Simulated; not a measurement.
# C₅H₈: one molecule under many settings

How do the results and run time of C₅H₈ respond when the settings are drawn wide?

Program: an electronic-structure code, Gaussian basis. Level of theory: the settings change from run to run. These are calculated values, not measurements.

## 1. The geometry

The geometry comes from an earlier relaxation with PBE0-D4 in a triple-zeta def2 set; it is a stationary point, not always the lowest conformer.

SMILES `C=CC1CC1`, 13 atoms, charge 0, spin multiplicity 1.

Atoms are counted from 1 here; the program's logs count them from 0.

Bond lengths: C1–C2 1.327 Å, C1–H6 1.083 Å, C1–H7 1.085 Å, C2–C3 1.466 Å, C2–H8 1.090 Å, C3–C4 1.507 Å, C3–C5 1.507 Å, C3–H9 1.085 Å, C4–C5 1.490 Å, C4–H10 1.083 Å, C4–H11 1.083 Å, C5–H12 1.083 Å, C5–H13 1.083 Å. Angles: C2–C1–H6 121.5°, C2–C1–H7 121.4°, H6–C1–H7 117.1°, C1–C2–C3 125.2°, C1–C2–H8 119.2°, C3–C2–H8 115.6°, C2–C3–C4 119.4°, C2–C3–C5 119.4°, C2–C3–H9 115.1°, C4–C3–C5 59.3°, C4–C3–H9 116.2°, C5–C3–H9 116.2°, C3–C4–C5 60.4°, C3–C4–H10 117.2°, C3–C4–H11 117.6°, C5–C4–H10 118.1°, C5–C4–H11 118.6°, H10–C4–H11 114.5° and more.

## 2. HF/ANO-RCC-VTZP

This run has charge +1, multiplicity 2, restricted open-shell orbitals, atoms shaken by 0.15 Å, a point charge of -1.00 e beside it.

in.yaml reads:

```yaml
crystal:
  periodic: [false, false, false]
  atoms:
    - {symbol: C, position_ang: [-1.930147, -1.320097, -0.305455]}
    - {symbol: C, position_ang: [-1.124373, -0.502773, -0.110050]}
    - {symbol: C, position_ang: [0.446682, -0.406120, 0.154369]}
    - {symbol: C, position_ang: [1.242683, 0.596461, -0.822398]}
    - {symbol: C, position_ang: [1.194968, 0.785530, 0.623036]}
    - {symbol: H, position_ang: [-3.189173, -0.835629, 0.060711]}
    - {symbol: H, position_ang: [-1.557362, -2.319260, -0.157290]}
    - {symbol: H, position_ang: [-1.609397, 0.927342, 0.099017]}
    - {symbol: H, position_ang: [0.701881, -1.148888, 0.005000]}
    - {symbol: H, position_ang: [0.795593, 1.688951, -1.142493]}
    - {symbol: H, position_ang: [1.859750, 0.454010, -1.357915]}
    - {symbol: H, position_ang: [0.776094, 1.274039, 1.117900]}
    - {symbol: H, position_ang: [2.157253, 0.152703, 1.204086]}
basis:
  gaussian: {orbitals: ANO-RCC-VTZP, point_charges: [{charge: -1.00, position_ang: [4.835, 0.074, 0.064]}]}
total_charge: 1
magnetization: {spin_polarized: false, initial_magnetization: 1}
hamiltonian: {xc: {name: HF}}
output: {forces: true}
```

On the command line:

```bash
$ dft run in.yaml --threads 4 --pin off --events-out ev --progress --plain --max-ram 10444MiB
```

The program printed:

```text
Functional definition: HF
  name "HF"
  cite "Fock, Z. Phys. 61, 126 (1930) doi:10.1007/BF01340294"
  parent pbe
  exchange = exact_x
  correlation = 0
1959 factors; their error is unknown
mean field evaluation 1: about -5254.1194 eV, gradient 5.0e1 eV
mean field evaluation 2: about -5259.0392 eV, gradient 3.3e1 eV
mean field evaluation 4: about -5262.1971 eV, gradient 5.3e0 eV
mean field evaluation 8: about -5262.5881 eV, gradient 4.6e-1 eV
mean field evaluation 16: about -5262.6046 eV, gradient 4.7e-1 eV
mean field evaluation 32: about -5262.1941 eV, gradient 5.2e0 eV
mean field evaluation 64: about -5261.5507 eV, gradient 9.5e-1 eV
mean field evaluation 96: about -5250.4891 eV, gradient 5.4e0 eV
mean field evaluation 128: about -5262.5991 eV, gradient 1.2e-1 eV
mean field -5262.60531922 eV, -193.3971783595 hartree, gradient 8.8e-6 eV, S^2 0.750000; 1 other end points of the search recorded, 0 dependent functions left out
the calculation of the forces begins
reference -5262.60531922 eV, -193.3971783595 hartree; 19, 18 occupied and 243, 244 virtual orbitals, 1959 factors
Total energy: -5262.60531922 eV, -193.3971783595 hartree
Relativity: scalar
Atom 0 at    -1.930147    -1.320097    -0.305455 Å, force   -12.856373    -8.428420     1.334408 eV/Å
Atom 1 at    -1.124373    -0.502773    -0.110050 Å, force    10.907342    18.599516     3.815977 eV/Å
Atom 2 at     0.446682    -0.406120     0.154369 Å, force   -12.654357    19.967726     3.191653 eV/Å
Atom 3 at     1.242683     0.596461    -0.822398 Å, force   -14.329381    12.490009    10.578221 eV/Å
Atom 4 at     1.194968     0.785530     0.623036 Å, force    13.904076   -20.694520    -9.148096 eV/Å
Atom 5 at    -3.189173    -0.835629     0.060711 Å, force     4.344329    -2.787461    -2.203335 eV/Å
Atom 6 at    -1.557362    -2.319260    -0.157290 Å, force    -1.203507    -0.746077    -0.883360 eV/Å
Atom 7 at    -1.609397     0.927342     0.099017 Å, force     1.615801    -4.563917    -0.843411 eV/Å
Atom 8 at     0.701881    -1.148888     0.005000 Å, force     9.635832   -22.193446    -3.648298 eV/Å
Atom 9 at     0.795593     1.688951    -1.142493 Å, force     0.369592    -3.528863     0.081252 eV/Å
Atom 10 at     1.859750     0.454010    -1.357915 Å, force    14.673132    -5.522004   -12.179615 eV/Å
Atom 11 at     0.776094     1.274039     1.117900 Å, force   -11.388243    14.816125    11.988258 eV/Å
Atom 12 at     2.157253     0.152703     1.204086 Å, force    -2.063447     2.559808    -2.107145 eV/Å
Dipole moment:     0.966102     0.160742     0.089683 e Å
```

It took 23 s on 4 threads of Intel Xeon Platinum 8259CL at 2.50GHz, shared host; peak memory 1.4 GiB.

Largest force 26.557 eV/Å.

## 3. HSE06/cc-pVDZ

Set apart from the defaults: coordinates scaled by 0.92, a point charge of -1.00 e beside it, D4 dispersion, high accuracy.

in.yaml reads:

```yaml
crystal:
  periodic: [false, false, false]
  atoms:
    - {symbol: C, position_ang: [-1.809473, -1.032110, -0.026300]}
    - {symbol: C, position_ang: [-0.998551, -0.119366, -0.000561]}
    - {symbol: C, position_ang: [0.342303, -0.268711, -0.007761]}
    - {symbol: C, position_ang: [1.127269, 0.663020, -0.669162]}
    - {symbol: C, position_ang: [1.130686, 0.624415, 0.701083]}
    - {symbol: H, position_ang: [-2.790347, -0.856787, -0.019275]}
    - {symbol: H, position_ang: [-1.518274, -1.986800, -0.055463]}
    - {symbol: H, position_ang: [-1.328879, 0.826702, 0.028298]}
    - {symbol: H, position_ang: [0.663034, -1.213501, -0.035192]}
    - {symbol: H, position_ang: [0.656934, 1.419036, -1.116962]}
    - {symbol: H, position_ang: [1.928348, 0.327692, -1.156941]}
    - {symbol: H, position_ang: [0.662767, 1.354037, 1.193031]}
    - {symbol: H, position_ang: [1.934194, 0.262365, 1.165196]}
basis:
  gaussian: {orbitals: cc-pVDZ, point_charges: [{charge: -1.00, position_ang: [5.525, 0.809, -0.182]}]}
hamiltonian: {xc: {name: HSE06}, dispersion: d4}
accuracy: high
```

Same command.

The program printed:

```text
Functional definition: HSE06
  name "HSE06"
  cite "Heyd, Scuseria & Ernzerhof, J. Chem. Phys. 118, 8207 (2003) doi:10.1063/1.1564060"
  cite "Krukau, Vydrov, Izmaylov & Scuseria, J. Chem. Phys. 125, 224106 (2006) doi:10.1063/1.2404663"
  cite "Heyd & Scuseria, J. Chem. Phys. 120, 7274 (2004) doi:10.1063/1.1668634"
  cite "Ernzerhof & Perdew, J. Chem. Phys. 109, 3313 (1998) doi:10.1063/1.476928"
  cite "Perdew, Burke & Ernzerhof, Phys. Rev. Lett. 77, 3865 (1996) doi:10.1103/PhysRevLett.77.3865"
  parent pbe
  parameter a = 0.25
  parameter omega = 0.11/bohr
  # The whole range is PBE's own exchange, as in plane waves. The composition of these papers is wPBEh.
  exchange = pbe_x - a*pbe_x_sr(omega) + a*exact_x_sr(omega)
  correlation = pbe_c
2665 factors; integrals over basis functions are off by at most 3.2e-9 eV
106 factors; integrals over basis functions are off by at most 2.3e-9 eV
mean field evaluation 1: about -5293.0892 eV, gradient 6.5e1 eV
mean field evaluation 2: about -5290.1112 eV, gradient 7.5e1 eV
mean field evaluation 4: about -5303.9534 eV, gradient 4.3e0 eV
mean field evaluation 8: about -5304.3829 eV, gradient 1.6e-1 eV
mean field evaluation 16: about -5304.3829 eV, gradient 1.9e-5 eV
mean field -5304.38293935 eV, -194.9324775813 hartree, gradient 1.4e-8 eV, S^2 0.000000; 0 other end points of the search recorded, 0 dependent functions left out
reference -5304.38294291 eV, -194.9324777120 hartree; 19, 19 occupied and 91, 91 virtual orbitals, 2665 factors
Total energy: -5304.57038723 eV, -194.9393661637 hartree
```

It took 4.1 s on 4 threads of Intel Xeon Platinum 8259CL at 2.50GHz, shared host; peak memory 0.49 GiB.

## 4. r2SCANh/6-31G

Options: unrestricted orbitals.

in.yaml reads:

```yaml
crystal:
  periodic: [false, false, false]
  atoms:
    - {symbol: C, position_ang: [-1.966819, -1.121858, -0.028587]}
    - {symbol: C, position_ang: [-1.085381, -0.129745, -0.000610]}
    - {symbol: C, position_ang: [0.372069, -0.292077, -0.008436]}
    - {symbol: C, position_ang: [1.225293, 0.720674, -0.727350]}
    - {symbol: C, position_ang: [1.229007, 0.678712, 0.762047]}
    - {symbol: H, position_ang: [-3.032986, -0.931291, -0.020952]}
    - {symbol: H, position_ang: [-1.650297, -2.159565, -0.060286]}
    - {symbol: H, position_ang: [-1.444433, 0.898589, 0.030759]}
    - {symbol: H, position_ang: [0.720689, -1.319023, -0.038252]}
    - {symbol: H, position_ang: [0.714058, 1.542431, -1.214089]}
    - {symbol: H, position_ang: [2.096030, 0.356186, -1.257544]}
    - {symbol: H, position_ang: [0.720399, 1.471779, 1.296772]}
    - {symbol: H, position_ang: [2.102384, 0.285180, 1.266518]}
basis:
  gaussian: {orbitals: 6-31G}
magnetization: {spin_polarized: true, initial_magnetization: 0}
hamiltonian: {xc: {name: r2SCANh}}
output: {forces: true}
```

Same command.

The program printed:

```text
Functional definition: r2SCANh
  name "r2SCANh"
  cite "Bursch, Neugebauer, Ehlert & Grimme, J. Chem. Phys. 156, 134105 (2022) doi:10.1063/5.0086040"
  cite "Furness, Kaplan, Ning, Perdew & Sun, J. Phys. Chem. Lett. 11, 8208 (2020) doi:10.1021/acs.jpclett.0c02405"
  cite "Furness, Kaplan, Ning, Perdew & Sun, J. Phys. Chem. Lett. 11, 9248 (2020) doi:10.1021/acs.jpclett.0c03077"
  parent r2scan
  parameter a = 0.1
  parameter k0 = 0.174
  parameter k1 = 0.065
  parameter a1 = 4.9479
  exchange = (1 - a)*r2scan_x(k0 = k0, k1 = k1, a1 = a1) + a*exact_x
  correlation = r2scan_c
891 factors; integrals over basis functions are off by at most 2.6e-4 eV
mean field evaluation 1: about -5302.9612 eV, gradient 3.4e1 eV
mean field evaluation 2: about -5302.6110 eV, gradient 3.5e1 eV
mean field evaluation 4: about -5308.9030 eV, gradient 2.0e0 eV
mean field evaluation 8: about -5309.0382 eV, gradient 4.1e-2 eV
mean field evaluation 16: about -5309.0382 eV, gradient 9.9e-6 eV
mean field -5309.03822175 eV, -195.1035560540 hartree, gradient 9.9e-6 eV, S^2 0.000000; 0 other end points of the search recorded, 0 dependent functions left out
the calculation of the forces begins
reference -5309.03822874 eV, -195.1035563110 hartree; 19, 19 occupied and 42, 42 virtual orbitals, 891 factors
Total energy: -5309.03822874 eV, -195.1035563110 hartree
Atom 0 at    -1.966819    -1.121858    -0.028587 Å, force    -0.473926    -0.513103    -0.014557 eV/Å
Atom 1 at    -1.085381    -0.129745    -0.000610 Å, force     0.233048     0.455270     0.013554 eV/Å
Atom 2 at     0.372069    -0.292077    -0.008436 Å, force    -0.301993    -0.554601    -0.014842 eV/Å
Atom 3 at     1.225293     0.720674    -0.727350 Å, force     0.272976     0.298749    -0.605922 eV/Å
Atom 4 at     1.229007     0.678712     0.762047 Å, force     0.275080     0.264412     0.620371 eV/Å
Atom 5 at    -3.032986    -0.931291    -0.020952 Å, force    -0.037302    -0.050027    -0.001225 eV/Å
Atom 6 at    -1.650297    -2.159565    -0.060286 Å, force    -0.030728    -0.036561    -0.000684 eV/Å
Atom 7 at    -1.444433     0.898589     0.030759 Å, force     0.017301     0.087340     0.002387 eV/Å
Atom 8 at     0.720689    -1.319023    -0.038252 Å, force    -0.031652    -0.055985    -0.001798 eV/Å
Atom 9 at     0.714058     1.542431    -1.214089 Å, force     0.023399     0.020815    -0.055981 eV/Å
Atom 10 at     2.096030     0.356186    -1.257544 Å, force     0.015212     0.034821    -0.053336 eV/Å
Atom 11 at     0.720399     1.471779     1.296772 Å, force     0.023386     0.017462     0.057040 eV/Å
Atom 12 at     2.102384     0.285180     1.266518 Å, force     0.015200     0.031408     0.054992 eV/Å
Dipole moment:     0.108899     0.048378     0.001068 e Å
```

Wall time 2.3 s (4 threads of Intel Xeon Platinum 8259CL at 2.50GHz, shared host); peak memory 0.46 GiB.

Largest force 0.729 eV/Å, dipole 0.57 D, ⟨S²⟩ 0.000.

## 5. B97/def2-TZVPP

Edit in.yaml of step 4 so:

```diff
@@ -17,5 +17,4 @@
 basis:
-  gaussian: {orbitals: 6-31G}
-magnetization: {spin_polarized: true, initial_magnetization: 0}
-hamiltonian: {xc: {name: r2SCANh}}
+  gaussian: {orbitals: def2-TZVPP}
+hamiltonian: {xc: {name: B97}}
 output: {forces: true}
```

Launched as before.

The program printed:

```text
Functional definition: B97
  name "B97"
  cite "Becke, J. Chem. Phys. 107, 8554 (1997) doi:10.1063/1.475007"
  parameter cx = 0.1943
  parameter cx0 = 0.8094
  parameter cx1 = 0.5073
  parameter cx2 = 0.7481
  parameter css0 = 0.1737
  parameter css1 = 2.3487
  parameter css2 = -2.4868
  parameter cos0 = 0.9454
  parameter cos1 = 0.7471
  parameter cos2 = -4.5961
  exchange = spin_sum(e_x_unif_s*poly(b97_u_x, cx0, cx1, cx2)) + cx*exact_x
  correlation = spin_sum(e_c_pw_same_spin*poly(b97_u_same, css0, css1, css2))
      + integral(e_c_pw_opposite_spin*poly(b97_u_opposite, cos0, cos1, cos2))
1372 factors; their error is unknown
mean field evaluation 1: about -5302.9591 eV, gradient 6.8e1 eV
mean field evaluation 2: about -5296.0715 eV, gradient 8.5e1 eV
mean field evaluation 4: about -5314.1795 eV, gradient 7.5e0 eV
mean field evaluation 8: about -5314.2948 eV, gradient 7.2e-1 eV
mean field evaluation 16: about -5314.2956 eV, gradient 4.3e-5 eV
mean field -5314.29555741 eV, -195.2967595758 hartree, gradient 5.4e-5 eV, S^2 0.000000; 0 other end points of the search recorded, 0 dependent functions left out
the calculation of the forces begins
reference -5314.29558461 eV, -195.2967605755 hartree; 19, 19 occupied and 248, 248 virtual orbitals, 1372 factors
Total energy: -5314.29558461 eV, -195.2967605755 hartree
Atom 0 at    -1.966819    -1.121858    -0.028587 Å, force    -0.242058    -0.236658    -0.006691 eV/Å
Atom 1 at    -1.085381    -0.129745    -0.000610 Å, force    -0.072535     0.224817     0.007091 eV/Å
Atom 2 at     0.372069    -0.292077    -0.008436 Å, force    -0.133792    -0.448884    -0.012258 eV/Å
Atom 3 at     1.225293     0.720674    -0.727350 Å, force     0.216895     0.241046    -0.488574 eV/Å
Atom 4 at     1.229007     0.678712     0.762047 Å, force     0.218582     0.213409     0.500333 eV/Å
Atom 5 at    -3.032986    -0.931291    -0.020952 Å, force    -0.019502    -0.011421    -0.000103 eV/Å
Atom 6 at    -1.650297    -2.159565    -0.060286 Å, force    -0.015369    -0.018719    -0.000203 eV/Å
Atom 7 at    -1.444433     0.898589     0.030759 Å, force    -0.017104     0.009264     0.000135 eV/Å
Atom 8 at     0.720689    -1.319023    -0.038252 Å, force     0.002952    -0.021469    -0.000910 eV/Å
Atom 9 at     0.714058     1.542431    -1.214089 Å, force     0.011786     0.017564    -0.025239 eV/Å
Atom 10 at     2.096030     0.356186    -1.257544 Å, force     0.019306     0.008373    -0.023439 eV/Å
Atom 11 at     0.720399     1.471779     1.296772 Å, force     0.011644     0.015956     0.026207 eV/Å
Atom 12 at     2.102384     0.285180     1.266518 Å, force     0.019195     0.006721     0.023653 eV/Å
Dipole moment:     0.119231     0.046160     0.000995 e Å
```

Run time: 7 s. Hardware: 4 threads of Intel Xeon Platinum 8259CL at 2.50GHz, shared host; peak memory 0.78 GiB.

Largest force 0.586 eV/Å, dipole 0.61 D.

(Continued in part 2 of 2.)
